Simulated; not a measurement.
Trigonal Te, treated with PBE0+SOC (PAW).

Run with plane-wave cutoff 460 eV, 6×6×4 k mesh (along the axes of the cell as run), Fermi–Dirac smearing 0.01 eV, PAW data made under PBE.

Cell (measured lattice, atom positions relaxed with PBEsol):

Te is taken in the trigonal space group P3₁21 (No. 152), Pearson symbol hP3. Lattice parameters: a = b = 4.451 Å, c = 5.926 Å, α = β = 90.00°, γ = 120.00°. Te on 3a is surrounded by 2 Te at 2.890 Å and 4 Te at 3.450 Å (octahedral). (Neighbours: up to the widest gap in distance over summed covalent radii, below 1.35, at either atom.)

Question: Predict the band gap and direct gap at Γ.

Answer: 
- band gap = 0.88 eV (on the SCF k mesh) (direct)
- direct gap at Γ = 2.66 eV

Measured, for comparison: band gap 0.33 eV (temperature not stated, not corrected to a static lattice, compiled measured gap; kind and temperature not stated; as tabulated in Kothakonda et al. (2022), arXiv:2208.02841). Computed (rounded) less measured: band gap +0.55 eV.

Note: cell and atoms aren't relaxed at this level (largest force component 0.48 eV/Å, pressure -0.4 GPa).

The computed numbers hold no vibrational or temperature effects.

Cost on a shared machine: about 14 core-minutes (a rough figure).

The program is a first-principles code.
